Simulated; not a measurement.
# BH3 (triplet): correlated methods under varied settings

What do other methods and options give for BH3 (triplet) at this geometry, and how long do they take?

Program: an electronic-structure code, Gaussian basis. Level of theory: the settings change from run to run. These are calculated values, not measurements.

21 further runs of the same task are left out: 5 for a known fault of the program, 8 that didn't finish, 8 set aside as unsound or not needed.

## Step 1: The system

The geometry is a PBE0/def2-TZVP stationary point (not a proven minimum) of the parent state, kept for this charge and spin.

4 atoms, charge 0, spin multiplicity 3.

Atoms are counted from 1 here; the program's logs count them from 0.

Bond lengths: B1–H2 1.193 Å, B1–H3 1.193 Å, B1–H4 1.193 Å. Angles: H2–B1–H3 120.0°, H2–B1–H4 120.0°, H3–B1–H4 120.0°.

## Step 2: CCSD/6-31G

Contents of in.yaml:

```yaml
crystal:
  periodic: [false, false, false]
  atoms:
    - {symbol: B, position_ang: [0.000000, 0.000000, 0.000000]}
    - {symbol: H, position_ang: [1.193377, 0.014556, -0.000258]}
    - {symbol: H, position_ang: [-0.609294, 1.026213, -0.002837]}
    - {symbol: H, position_ang: [-0.584082, -1.040768, 0.003095]}
basis:
  gaussian: {orbitals: 6-31G}
magnetization: {spin_polarized: false, initial_magnetization: 2}
hamiltonian: {xc: {name: PBE0}}
correlation: {method: ccsd, electrons: outside_noble_gas}
```

Run with:

```bash
dft run in.yaml --threads 1 --pin off --events-out ev --progress --plain --max-ram 2393MiB
```

Output (excerpt; [...] marks lines left out):

```text
Functional definition: PBE0
  name "PBE0"
  cite "Adamo & Barone, J. Chem. Phys. 110, 6158 (1999) doi:10.1063/1.478522"
  cite "Perdew, Burke & Ernzerhof, Phys. Rev. Lett. 77, 3865 (1996) doi:10.1103/PhysRevLett.77.3865"
  parent pbe
[...]
222 factors; integrals over basis functions are off by at most 2.7e-4 eV
[...]
mean field -717.15786906 eV, -26.3550655810 hartree, gradient 3.9e-7 eV, S^2 2.000000; 7 other end points of the search recorded, 0 dependent functions left out
[...]
1 core orbitals not correlated: weight in the atoms' cores, before any rotation towards them, 1.000 or more for the frozen orbitals, at most 0.000 for the correlated occupied ones
reference -711.99892428 eV, -26.1654778572 hartree; 4, 2 occupied and 10, 12 virtual orbitals, 222 factors
second order -1.48109287 eV of doubles, -0.11992362 eV of singles
cycle   1  -1.97337101 eV  change   -3.7e-1 eV  update   5.1e-2
[...]
cycle  10  -2.15524810 eV  change    3.7e-6 eV  update   1.2e-6
Total energy: -714.15417239 eV, -26.2446817641 hartree
```

Run time: 1 s. Hardware: 1 thread of Arm Neoverse V2, shared host.

From the report: correlation -2.1552 eV; T1 0.028; largest double amplitude 0.06. The orbitals are Kohn-Sham ones, so correlation energy and T1 don't compare with those on Hartree-Fock orbitals.

## Step 3: CASSCF(4,7)/cc-pVDZ

in.yaml: that of step 2 with these lines changed.

```diff
@@ -8,5 +8,4 @@
 basis:
-  gaussian: {orbitals: 6-31G}
+  gaussian: {orbitals: cc-pVDZ}
 magnetization: {spin_polarized: false, initial_magnetization: 2}
-hamiltonian: {xc: {name: PBE0}}
-correlation: {method: ccsd, electrons: outside_noble_gas}
+correlation: {active_space: {window: {electrons: 4, orbitals: 7}}}
```

Same command.

Output:

```text
Functional definition: HF
  name "HF"
  cite "Fock, Z. Phys. 61, 126 (1930) doi:10.1007/BF01340294"
  parent pbe
  exchange = exact_x
  correlation = 0
259 factors; integrals over basis functions are off by at most 1.2e-3 eV
mean field evaluation 1: about -711.9710 eV, gradient 1.0e1 eV
mean field evaluation 2: about -711.9716 eV, gradient 1.0e1 eV
mean field evaluation 4: about -712.5417 eV, gradient 3.1e-1 eV
mean field evaluation 8: about -712.5423 eV, gradient 4.9e-7 eV
mean field evaluation 16: about -712.7021 eV, gradient 6.0e-4 eV
mean field evaluation 32: about -712.7021 eV, gradient 4.5e-6 eV
mean field -712.70213776 eV, -26.1913204757 hartree, gradient 4.5e-6 eV, S^2 2.000000; 7 other end points of the search recorded, 0 dependent functions left out
reference -712.70213776 eV, -26.1913204757 hartree; 5, 3 occupied and 24, 26 virtual orbitals, 259 factors
state -713.70366092 eV, -26.2281257732 hartree
Total energy: -713.70366092 eV, -26.2281257732 hartree
```

Run time: 3.6 s. Hardware: 1 thread of Arm Neoverse V2, shared host.

From the report: 441 determinants; active occupations 1.96, 1.00, 1.00, 0.03, 0.01, 0.01, 0.01.

## Step 4: MRCISD+Q(2,3)/cc-pVDZ

in.yaml: that of step 3 with these lines changed.

```diff
@@ -10,2 +10,3 @@
 magnetization: {spin_polarized: false, initial_magnetization: 2}
-correlation: {active_space: {window: {electrons: 4, orbitals: 7}}}
+correlation: {method: fic_mrcisd_q, electrons: all, active_space: {window: {electrons: 2, orbitals: 3}}}
+accuracy: high
```

The command is unchanged.

Output (excerpt; [...] marks lines left out):

```text
Functional definition: HF
  name "HF"
  cite "Fock, Z. Phys. 61, 126 (1930) doi:10.1007/BF01340294"
  parent pbe
[...]
609 factors; integrals over basis functions are off by at most 3.3e-9 eV
[...]
mean field -712.70214847 eV, -26.1913208693 hartree, gradient 2.0e-8 eV, S^2 2.000000; 7 other end points of the search recorded, 0 dependent functions left out
reference -712.70214847 eV, -26.1913208693 hartree; 5, 3 occupied and 24, 26 virtual orbitals, 609 factors
state -712.70214847 eV, -26.1913208693 hartree
contracted CI cycle   1: correlation 0.00000000 eV, 0.0000000000 hartree, residual 1.37e1 eV
contracted CI cycle   2: correlation -2.90100023 eV, -0.1066097922 hartree, residual 2.06e0 eV
contracted CI cycle   3: correlation -2.99803112 eV, -0.1101756117 hartree, residual 8.60e-1 eV
contracted CI cycle   4: correlation -3.02008345 eV, -0.1109860198 hartree, residual 4.60e-1 eV
[...]
contracted CI cycle   8: correlation -3.02695953 eV, -0.1112387111 hartree, residual 3.08e-3 eV
contracted CI cycle   9: correlation -3.02695971 eV, -0.1112387175 hartree, residual 9.02e-4 eV
contracted CI cycle  10: correlation -3.02695972 eV, -0.1112387181 hartree, residual 3.06e-4 eV
contracted CI cycle  11: correlation -3.02695972 eV, -0.1112387181 hartree, residual 8.56e-5 eV
contracted CI cycle  12: correlation -3.02695972 eV, -0.1112387181 hartree, residual 2.03e-5 eV
contracted CI cycle  13: correlation -3.02695972 eV, -0.1112387181 hartree, residual 4.94e-6 eV
contracted CI cycle  14: correlation -3.02695972 eV, -0.1112387181 hartree, residual 1.43e-6 eV
contracted CI cycle  15: correlation -3.02695972 eV, -0.1112387181 hartree, residual 5.87e-7 eV
state -712.70214544 eV, -26.1913207579 hartree; corrected -715.96196950 eV, -26.3111170828 hartree
state -712.70214847 eV, -26.1913208693 hartree; corrected -715.96197198 eV, -26.3111171738 hartree
WARN: 1 active orbitals are nearly empty or full. The corrections depend on them more than the energy does, and are more stable in an active space without them
Total energy: -715.96197198 eV, -26.3111171738 hartree
```

Run time: 1.1 s. Hardware: 1 thread of Arm Neoverse V2, shared host.

From the report: 4 determinants; active occupations 1.00, 1.00, 0.00. The report marks this result as in doubt.

## Step 5: CCSDT/cc-pVDZ

in.yaml: that of step 4 with these lines changed.

```diff
@@ -10,3 +10,3 @@
 magnetization: {spin_polarized: false, initial_magnetization: 2}
-correlation: {method: fic_mrcisd_q, electrons: all, active_space: {window: {electrons: 2, orbitals: 3}}}
-accuracy: high
+hamiltonian: {xc: {name: PBE0}}
+correlation: {method: ccsdt, electrons: outside_noble_gas}
```

Launched as before.

Output (excerpt; [...] marks lines left out):

```text
Functional definition: PBE0
  name "PBE0"
  cite "Adamo & Barone, J. Chem. Phys. 110, 6158 (1999) doi:10.1063/1.478522"
  cite "Perdew, Burke & Ernzerhof, Phys. Rev. Lett. 77, 3865 (1996) doi:10.1103/PhysRevLett.77.3865"
  parent pbe
[...]
524 factors; integrals over basis functions are off by at most 1.3e-7 eV
[...]
mean field -717.47330096 eV, -26.3666574896 hartree, gradient 8.9e-7 eV, S^2 2.000000; 7 other end points of the search recorded, 0 dependent functions left out
[...]
1 core orbitals not correlated: weight in the atoms' cores, before any rotation towards them, 1.000 or more for the frozen orbitals, at most 0.000 for the correlated occupied ones
reference -712.46933425 eV, -26.1827651045 hartree; 4, 2 occupied and 24, 26 virtual orbitals, 524 factors
second order -2.55859787 eV of doubles, -0.15225138 eV of singles
cycle   1  -3.16036997 eV  change   -4.5e-1 eV  update   5.1e-2
[...]
cycle  14  -3.40288084 eV  change   -5.5e-8 eV  update   2.1e-7
Total energy: -715.87221509 eV, -26.3078186688 hartree
```

It took 2.4 s on 1 thread of Arm Neoverse V2, shared host.

From the report: correlation -3.4029 eV; T1 0.024; largest double amplitude 0.06. The orbitals are Kohn-Sham ones, so correlation energy and T1 don't compare with those on Hartree-Fock orbitals.

## Step 6: CASSCF(6,7)/6-31++G**

in.yaml: that of step 5 with these lines changed.

```diff
@@ -8,5 +8,4 @@
 basis:
-  gaussian: {orbitals: cc-pVDZ}
+  gaussian: {orbitals: "6-31++G**"}
 magnetization: {spin_polarized: false, initial_magnetization: 2}
-hamiltonian: {xc: {name: PBE0}}
-correlation: {method: ccsdt, electrons: outside_noble_gas}
+correlation: {active_space: {window: {electrons: 6, orbitals: 7}}}
```

Same command.

Output:

```text
Functional definition: HF
  name "HF"
  cite "Fock, Z. Phys. 61, 126 (1930) doi:10.1007/BF01340294"
  parent pbe
  exchange = exact_x
  correlation = 0
340 factors; integrals over basis functions are off by at most 1.4e-3 eV
mean field evaluation 1: about -711.9459 eV, gradient 1.1e1 eV
mean field evaluation 2: about -711.9499 eV, gradient 1.1e1 eV
mean field evaluation 4: about -712.5618 eV, gradient 3.5e-1 eV
mean field evaluation 8: about -712.5627 eV, gradient 9.0e-5 eV
mean field evaluation 16: about -712.7104 eV, gradient 4.5e-2 eV
mean field evaluation 32: about -712.7104 eV, gradient 1.2e-2 eV
mean field -712.71043543 eV, -26.1916254096 hartree, gradient 1.6e-6 eV, S^2 2.000000; 7 other end points of the search recorded, 0 dependent functions left out
reference -712.71043543 eV, -26.1916254096 hartree; 5, 3 occupied and 32, 34 virtual orbitals, 340 factors
state -713.96439311 eV, -26.2377075043 hartree
Total energy: -713.96439311 eV, -26.2377075043 hartree
```

Run time: 1.7 s. Hardware: 1 thread of Arm Neoverse V2, shared host.

From the report: 1,225 determinants; active occupations 1.97, 1.96, 1.01, 1.00, 0.02, 0.02, 0.01.

## Step 7: CCSD on ROHF/def2-mTZVP

in.yaml: that of step 6 with these lines changed.

```diff
@@ -8,4 +8,4 @@
 basis:
-  gaussian: {orbitals: "6-31++G**"}
+  gaussian: {orbitals: def2-mTZVP, point_charges: [{charge: 1.00, position_ang: [4.876, 0.825, -0.259]}]}
 magnetization: {spin_polarized: false, initial_magnetization: 2}
-correlation: {active_space: {window: {electrons: 6, orbitals: 7}}}
+correlation: {method: ccsd, electrons: outside_noble_gas}
```

The command is unchanged.

Output (excerpt; [...] marks lines left out):

```text
Functional definition: HF
  name "HF"
  cite "Fock, Z. Phys. 61, 126 (1930) doi:10.1007/BF01340294"
  parent pbe
[...]
284 factors; integrals over basis functions are off by at most 1.1e-3 eV
[...]
mean field -712.87182515 eV, -26.1975563722 hartree, gradient 1.3e-6 eV, S^2 2.000000; 9 other end points of the search recorded, 0 dependent functions left out
[...]
determinant -712.87182515 eV, -26.1975563722 hartree, with singles and doubles -715.47538411 eV, -26.2932353994 hartree
determinant -712.84703416 eV, -26.1966453205 hartree, with singles and doubles -715.46925930 eV, -26.2930103167 hartree
determinant -712.76271130 eV, -26.1935465124 hartree, with singles and doubles -715.53870609 eV, -26.2955624393 hartree
determinant -712.42530752 eV, -26.1811471522 hartree, with singles and doubles -715.15224418 eV, -26.2813602259 hartree
[...]
determinant -712.84703416 eV, -26.1966453205 hartree, with singles and doubles -715.52911479 eV, -26.2952099653 hartree
determinant -712.76271130 eV, -26.1935465124 hartree, with singles and doubles -715.53824778 eV, -26.2955455965 hartree
determinant -712.42530752 eV, -26.1811471522 hartree, with singles and doubles -715.16073378 eV, -26.2816722129 hartree
determinant -712.40625719 eV, -26.1804470654 hartree, with singles and doubles -715.16061647 eV, -26.2816679021 hartree
determinant -712.40204087 eV, -26.1802921187 hartree, with singles and doubles -715.16103174 eV, -26.2816831629 hartree
1 core orbitals not correlated: weight in the atoms' cores, before any rotation towards them, 1.000 or more for the frozen orbitals, at most 0.000 for the correlated occupied ones
reference -712.76271130 eV, -26.1935465124 hartree; 4, 2 occupied and 23, 25 virtual orbitals, 284 factors
second order -2.09773869 eV of doubles, -0.09994212 eV of singles
cycle   1  -2.77553689 eV  change   -4.1e-7 eV  update   1.7e-6
Total energy: -715.53824819 eV, -26.2955456117 hartree
```

Run time: 0.78 s. Hardware: 1 thread of Arm Neoverse V2, shared host.

From the report: correlation -2.7755 eV; T1 0.023; largest double amplitude 0.05.

## Step 8: BCCD(T) on ROHF/cc-pVDZ

in.yaml: that of step 7 with these lines changed.

```diff
@@ -8,4 +8,5 @@
 basis:
-  gaussian: {orbitals: def2-mTZVP, point_charges: [{charge: 1.00, position_ang: [4.876, 0.825, -0.259]}]}
+  gaussian: {orbitals: cc-pVDZ}
 magnetization: {spin_polarized: false, initial_magnetization: 2}
-correlation: {method: ccsd, electrons: outside_noble_gas}
+correlation: {method: bccd_t, electrons: outside_noble_gas, diis_vectors: 12}
+output: {forces: true}
```

Same command.

Output (excerpt; [...] marks lines left out):

```text
Functional definition: HF
  name "HF"
  cite "Fock, Z. Phys. 61, 126 (1930) doi:10.1007/BF01340294"
  parent pbe
[...]
259 factors; integrals over basis functions are off by at most 1.2e-3 eV
[...]
mean field -712.70213776 eV, -26.1913204757 hartree, gradient 6.8e-6 eV, S^2 2.000000; 8 other end points of the search recorded, 0 dependent functions left out
[...]
determinant -712.70213776 eV, -26.1913204757 hartree, with singles and doubles -715.79758959 eV, -26.3050762323 hartree
determinant -712.54225797 eV, -26.1854450020 hartree, with singles and doubles -715.80163858 eV, -26.3052250300 hartree
determinant -712.70213776 eV, -26.1913204757 hartree, with singles and doubles -715.79778529 eV, -26.3050834241 hartree
determinant -712.54225797 eV, -26.1854450020 hartree, with singles and doubles -715.80177272 eV, -26.3052299596 hartree
[...]
1 core orbitals not correlated: weight in the atoms' cores, before any rotation towards them, 1.000 or more for the frozen orbitals, at most 0.000 for the correlated occupied ones
reference -712.54225797 eV, -26.1854450020 hartree; 4, 2 occupied and 24, 26 virtual orbitals, 259 factors
second order -2.51168019 eV of doubles, -0.10796233 eV of singles
cycle   1  -3.26302769 eV  change   -3.5e-3 eV  update   2.4e-3
[...]
cycle   8  -3.26126658 eV  change    7.0e-7 eV  update   7.3e-7
perturbative correction -0.06488970 eV, -0.0023846525 hartree
[...]
WARN: the results are in doubt because the forces break the atoms' symmetry
Total energy: -715.86841426 eV, -26.3076789909 hartree
Atom 0 at     0.000000     0.000000     0.000000 Å, force    -2.356118     3.968276    -0.010970 eV/Å
Atom 1 at     1.193377     0.014556    -0.000258 Å, force     2.068480    -1.576777     0.004154 eV/Å
Atom 2 at    -0.609294     1.026213    -0.002837 Å, force    -0.106496     0.179392    -0.000496 eV/Å
Atom 3 at    -0.584082    -1.040768     0.003095 Å, force     0.394134    -2.570890     0.007312 eV/Å
Dipole moment:     0.115497    -0.194524     0.000538 e Å
In doubt: the forces break the atoms' symmetry
```

Wall time 1.1 s (1 thread of Arm Neoverse V2, shared host).

From the report: correlation -3.3262 eV; largest double amplitude 0.05. The program marks this result as in doubt; its last lines say why.

## Step 9: BCCD on ROHF/def2-TZVP

in.yaml: that of step 8 with these lines changed.

```diff
@@ -8,5 +8,4 @@
 basis:
-  gaussian: {orbitals: cc-pVDZ}
+  gaussian: {orbitals: def2-TZVP}
 magnetization: {spin_polarized: false, initial_magnetization: 2}
-correlation: {method: bccd_t, electrons: outside_noble_gas, diis_vectors: 12}
-output: {forces: true}
+correlation: {method: bccd, electrons: outside_noble_gas}
```

Same command.

Output (excerpt; [...] marks lines left out):

```text
Functional definition: HF
  name "HF"
  cite "Fock, Z. Phys. 61, 126 (1930) doi:10.1007/BF01340294"
  parent pbe
[...]
343 factors; integrals over basis functions are off by at most 1.2e-3 eV
[...]
mean field -712.96424790 eV, -26.2009528458 hartree, gradient 4.7e-6 eV, S^2 2.000000; 8 other end points of the search recorded, 0 dependent functions left out
[...]
determinant -712.96424790 eV, -26.2009528458 hartree, with singles and doubles -716.45566750 eV, -26.3292601497 hartree
determinant -712.78774923 eV, -26.1944666394 hartree, with singles and doubles -716.49746645 eV, -26.3307962328 hartree
determinant -712.96424790 eV, -26.2009528458 hartree, with singles and doubles -716.43319972 eV, -26.3284344737 hartree
determinant -712.78774923 eV, -26.1944666394 hartree, with singles and doubles -716.43687946 eV, -26.3285697019 hartree
1 core orbitals not correlated: weight in the atoms' cores, before any rotation towards them, 1.000 or more for the frozen orbitals, at most 0.000 for the correlated occupied ones
reference -712.78774923 eV, -26.1944666394 hartree; 4, 2 occupied and 44, 46 virtual orbitals, 343 factors
second order -2.92766028 eV of doubles, -0.11229625 eV of singles
cycle   1  -3.65244871 eV  change   -3.3e-3 eV  update   2.9e-3
[...]
cycle   7  -3.65016628 eV  change   -1.3e-6 eV  update   2.9e-6
Total energy: -716.43791551 eV, -26.3286077760 hartree
```

Run time: 1.8 s. Hardware: 1 thread of Arm Neoverse V2, shared host.

From the report: correlation -3.6502 eV; largest double amplitude 0.06.

## Step 10: MRCISD+Q(2,5)/cc-pVDZ

in.yaml: that of step 9 with these lines changed.

```diff
@@ -8,4 +8,5 @@
 basis:
-  gaussian: {orbitals: def2-TZVP}
+  gaussian: {orbitals: cc-pVDZ}
 magnetization: {spin_polarized: false, initial_magnetization: 2}
-correlation: {method: bccd, electrons: outside_noble_gas}
+correlation: {method: fic_mrcisd_q, electrons: valence, active_space: {window: {electrons: 2, orbitals: 5}}}
+accuracy: high
```

Same command.

Output (excerpt; [...] marks lines left out):

```text
Functional definition: HF
  name "HF"
  cite "Fock, Z. Phys. 61, 126 (1930) doi:10.1007/BF01340294"
  parent pbe
[...]
609 factors; integrals over basis functions are off by at most 3.3e-9 eV
[...]
mean field -712.70214847 eV, -26.1913208693 hartree, gradient 2.0e-8 eV, S^2 2.000000; 7 other end points of the search recorded, 0 dependent functions left out
reference -712.70214847 eV, -26.1913208693 hartree; 5, 3 occupied and 24, 26 virtual orbitals, 609 factors
state -712.78430111 eV, -26.1943399231 hartree
contracted CI cycle   1: correlation 0.00000000 eV, 0.0000000000 hartree, residual 1.29e1 eV
contracted CI cycle   2: correlation -2.76513964 eV, -0.1016170073 hartree, residual 2.34e0 eV
contracted CI cycle   3: correlation -2.88049104 eV, -0.1058560931 hartree, residual 9.07e-1 eV
contracted CI cycle   4: correlation -2.90196640 eV, -0.1066452981 hartree, residual 4.48e-1 eV
[...]
contracted CI cycle   8: correlation -2.90819895 eV, -0.1068743403 hartree, residual 4.98e-3 eV
contracted CI cycle   9: correlation -2.90819942 eV, -0.1068743574 hartree, residual 1.27e-3 eV
contracted CI cycle  10: correlation -2.90819945 eV, -0.1068743586 hartree, residual 3.82e-4 eV
contracted CI cycle  11: correlation -2.90819945 eV, -0.1068743587 hartree, residual 1.40e-4 eV
contracted CI cycle  12: correlation -2.90819945 eV, -0.1068743587 hartree, residual 4.79e-5 eV
contracted CI cycle  13: correlation -2.90819945 eV, -0.1068743587 hartree, residual 1.33e-5 eV
contracted CI cycle  14: correlation -2.90819945 eV, -0.1068743587 hartree, residual 3.66e-6 eV
contracted CI cycle  15: correlation -2.90819945 eV, -0.1068743587 hartree, residual 1.02e-6 eV
state -712.78429809 eV, -26.1943398121 hartree; corrected -715.90981729 eV, -26.3092005242 hartree
state -712.78430111 eV, -26.1943399231 hartree; corrected -715.90981978 eV, -26.3092006159 hartree
WARN: 1 active orbitals are nearly empty or full. The corrections depend on them more than the energy does, and are more stable in an active space without them
Total energy: -715.90981978 eV, -26.3092006159 hartree
```

It took 2 s on 1 thread of Arm Neoverse V2, shared host.

From the report: 8 determinants; active occupations 1.00, 1.00, 0.00, 0.00, 0.00. The report marks this result as in doubt.

## Step 11: All runs side by side

Where basis and cores are those of an earlier FCI/cc-pVDZ run (-715.8870 eV), and the state is the same kind, the miss against it is given. † marks a result that the program doubts.

| level | correlated | functions | energy (eV) | from FCI (meV) | time |
| --- | --- | --- | --- | --- | --- |
| CCSD/6-31G (on PBE0 orbitals) | outside noble gas | 15 | -714.1542 |  | 1 s |
| CASSCF(4,7)/cc-pVDZ |  | 29 | -713.7037 | 2183.3 | 3.6 s |
| MRCISD+Q(2,3)/cc-pVDZ † | all | 29 | -715.9620 |  | 1.1 s |
| CCSDT/cc-pVDZ (on PBE0 orbitals) | outside noble gas | 29 | -715.8722 | 14.8 | 2.4 s |
| CASSCF(6,7)/6-31++G** |  | 37 | -713.9644 |  | 1.7 s |
| CCSD on ROHF/def2-mTZVP (beside a point charge) | outside noble gas | 28 | -715.5382 |  | 0.78 s |
| BCCD(T) on ROHF/cc-pVDZ † | outside noble gas | 29 | -715.8684 | 18.6 | 1.1 s |
| BCCD on ROHF/def2-TZVP | outside noble gas | 49 | -716.4379 |  | 1.8 s |
| MRCISD+Q(2,5)/cc-pVDZ † | valence | 29 | -715.9098 |  | 2 s |

## Step 12: Summary of results

```
quantity                                                    value
    runs                                                        9
quickest  CCSD on ROHF/def2-mTZVP (beside a point charge), 0.78 s
 slowest                               CASSCF(4,7)/cc-pVDZ, 3.6 s
```

Total energies in different bases, with other cores or another treatment of relativity can't be set against each other. CASSCF(4,7)/cc-pVDZ took 5 times as long as CCSD on ROHF/def2-mTZVP (beside a point charge); the jobs differ in more than the method. Among the correlated runs with a miss given, it spans +15 to +19 meV. Hartree-Fock, CASSCF and CASCI lack dynamic correlation by design. Cores frozen from Kohn-Sham orbitals shift the total energy.
